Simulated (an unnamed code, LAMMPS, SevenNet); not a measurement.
## Ladder of methods for the zone-centre TO phonon frequency of rock-salt RbCl

Reference value: 116 cm⁻¹ (measured, temperature not stated, not corrected to a static lattice, given as a wavenumber, sources range from 116 to 126; as tabulated in Stupka (2014), arXiv:1601.08107).

**Question.** Put these levels in order of the zone-centre TO phonon frequency that they give for rock-salt RbCl, smallest first: PBE (unnamed code), SevenNet-0 (SevenNet), SevenNet-l3i5 (SevenNet), ionic model joung2008 (rigid ions, set for SPC/E water, LAMMPS).

**Answer.** SevenNet-0 (95 cm⁻¹), PBE (102 cm⁻¹), SevenNet-l3i5 (104 cm⁻¹), ionic model joung2008 (152 cm⁻¹)

Unless a cell is named, each level is at its own relaxed cell (ionic model joung2008 35.00, SevenNet-0 37.81, SevenNet-l3i5 37.38, PBE 37.57 Å³/atom).

Differences against the reference: ionic model joung2008 +31 %, SevenNet-0 -18.1 %, SevenNet-l3i5 -10.3 %, PBE -12.1 %.

The reference has no zero-point or thermal correction, while the calculations are for a static lattice, so the differences are not the levels' errors alone.  Each level is taken at its own relaxed cell. The unnamed code's density-functional and Hartree–Fock values are scalar-relativistic unless marked +SOC, with PAW data made under PBE.

Empirical potentials (ionic model joung2008) are fitted to chosen data, which need not cover the solid at hand: agreement can be built in, and what lay outside the fit can be far off. Machine-learned potentials (SevenNet-0, SevenNet-l3i5) are trained on DFT data, which may include these solids.

Differences are worked out from the printed values.
